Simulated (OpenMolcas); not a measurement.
# A workflow on CHCl2F (SMILES FC(Cl)Cl)

Aim: the energy (HF/ANO-L-MB), then a single-point energy (CASSCF(6,6)/ANO-L-VTZP) of CHCl2F. 

The calculation is run with OpenMolcas 26.06.

**The experiment to reproduce.**

NIST CCCBDB quotes, for the gas: dipole moment 1.29 D.

How close the calculation comes is told below.

## 1. The structure to begin with

CHCl2F: 5 atoms, total charge 0, spin state singlet. As SMILES, `FC(Cl)Cl`. The shape is that of a PBE0-D4/def2-TZVP optimisation.

Bond lengths: F1–C2 1.340 Å, C2–Cl3 1.759 Å, C2–Cl4 1.759 Å, C2–H5 1.088 Å. Angles: F1–C2–Cl3 109.4°, F1–C2–Cl4 109.4°, Cl3–C2–Cl4 111.6°, F1–C2–H5 109.7°, Cl3–C2–H5 108.4°, Cl4–C2–H5 108.4°.

## 2. The energy at HF/ANO-L-MB (run 1)

The input, step1.inp:

```
* CHCl2F Hartree-Fock

&GATEWAY
 Coord
 5
 angstrom
 F       -0.590600       0.132500       1.230400
 C        0.006400       0.099400       0.030700
 Cl       1.459900      -0.886800       0.126900
 Cl      -1.120400      -0.525200      -1.167100
 H        0.294600       1.106400      -0.262500
 Basis = ANO-L-MB
 Group = NoSym

&SEWARD

&SCF
 PrOrbitals = 1 1
```

Started as:

```bash
$ export MOLCAS_MEM=1860
$ pymolcas step1.inp > step1.log
```

Log:

```text
--- Start Module: gateway ---
[...]
--- Stop Module: gateway /rc=_RC_ALL_IS_WELL_ ---
--- Start Module: seward ---
[...]
      Basis functions           29
--- Stop Module: seward /rc=_RC_ALL_IS_WELL_ ---
[...]
--- Start Module: scf ---
[...]
       Convergence after   9 Iterations
[...]
::    Total SCF energy                              -1056.6524645832
[...]
      Total spin, S                                     0.0000000000
[...]
      Total electronic charge=   50.000000
      Total            charge=   -0.000000
[...]
      Dipole Moment (debye):
      Origin of the operator (angstrom)=    0.0101   -0.4370   -0.1265
                   X=  5.2427E-01               Y=  1.0406E+00               Z= -7.5462E-01           Total=  1.3882E+00
      Quadrupole Moment (debye*angstrom):
[...]
--- Stop Module: scf /rc=_RC_ALL_IS_WELL_ ---
[...]
```

It took 2.4 s on 1 thread of Arm Neoverse V1, shared host; peak memory 0.37 GiB.

## 3. The energy at CASSCF(6,6)/ANO-L-VTZP (RICD fitting) (run 2)

The input, step2.inp:

```
* CHCl2F CASSCF
>>> EXPORT MOLCAS_PRINT=2
&GATEWAY
Coord
5
angstrom
F       -0.590600       0.132500       1.230400
C        0.006400       0.099400       0.030700
Cl       1.459900      -0.886800       0.126900
Cl      -1.120400      -0.525200      -1.167100
H        0.294600       1.106400      -0.262500
Basis
ANO-L-MB
Group
NoSym
&SEWARD
&RASSCF
FileOrb
$CurrDir/step1.ScfOrb
Alter
4
1 16 23
1 17 24
1 20 25
1 27 29
Spin
1
Nactel
6 0 0
Inactive
22
Ras2
6
OrbListing
Nothing
>>> COPY $Project.RunFile RUNFIL1
>>> COPY $Project.RasOrb INPORB
&GATEWAY
Coord
5
angstrom
F       -0.590600       0.132500       1.230400
C        0.006400       0.099400       0.030700
Cl       1.459900      -0.886800       0.126900
Cl      -1.120400      -0.525200      -1.167100
H        0.294600       1.106400      -0.262500
Basis
ANO-L-VTZP
Group
NoSym
RICD
&SEWARD
>>> COPY $Project.RunFile RUNFIL2
&EXPBAS
&RASSCF
FileOrb
$Project.ExpOrb
Spin
1
Nactel
6 0 0
Inactive
22
Ras2
6
OrbListing
Nothing
```

Started as:

```bash
$ export MOLCAS_MEM=1860
$ pymolcas step2.inp > step2.log
```

Log:

```text
--- Start Module: gateway ---

                                              &GATEWAY

                       available to each process: 1.9 GB of memory, 1 thread

++    Symmetry information:
      ---------------------

                    Character Table for C1

                             E
                    a        1  x, y, xy, Rz, z, xz, Ry, yz, Rx, I
--

++    Basis set information:
      ----------------------

      Basis set label: F.ANO-L...2S1P.

      Electronic valence basis set:
      ------------------
      Associated Effective Charge   9.000000 au
      Associated Actual Charge      9.000000 au
      Nuclear Model: Point charge

      Shell  nPrim  nBasis  Cartesian Spherical Contaminant
         s      14       2        X
         p       9       1        X

      Basis set label: C.ANO-L...2S1P.

[... 224 lines left out ...]
      Note: transformation to natural orbitals
[... 9 lines left out ...]
      Natural orbitals and occupation numbers for root  1
[... 20 lines left out ...]
      Final state energy(ies):
[... 93 lines left out ...]
      Natural orbitals for root   1 are written to the RASORB.1 file
[... 283 lines left out ...]
      No convergence after200 iterations
[... 12 lines left out ...]
      conf/sym  111111     Coeff  Weight
[... 14 lines left out ...]
      RASSCF energy for state  1                  -1057.04210668
[... 42 lines left out ...]
      Dipole Moment (debye):
[... 55 lines left out ...]
--

      Average orbitals are written to the RASORB file
      Natural orbitals for root   1 are written to the RASORB.1 file
      Spin density orbitals for root   1 are written to the SPDORB.1 file

--- Stop Module: rasscf /rc=_RC_NOT_CONVERGED_ ---
--- Module rasscf spent 3 minutes 36 seconds ---

.#######################.
.# Convergence problem #.
.#######################.

    Timing: Wall=227.01 User=222.19 System=4.62
```

Wall time 3.8 min (1 thread of Arm Neoverse V1, shared host); peak memory 0.37 GiB.

The iterations ended before the threshold was met.

## 4. Results

```
                         quantity                      value
 run 1, HF/ANO-L-MB: total energy             -1056.65246 Eh
run 1, HF/ANO-L-MB: dipole moment                     1.39 D
  run 1, HF/ANO-L-MB: HOMO energy                  -13.47 eV
  run 1, HF/ANO-L-MB: LUMO energy                    3.59 eV
run 1, HF/ANO-L-MB: HOMO–LUMO gap                   17.06 eV
    run 2, CASSCF(6,6)/ANO-L-VTZP  no result (not converged)
```

At HF/ANO-L-MB: Experiment gives 1.29 D for the dipole moment (NIST CCCBDB), so the computed value is 0.10 D (8 %) too high. 1 of the 2 runs gave no usable result.
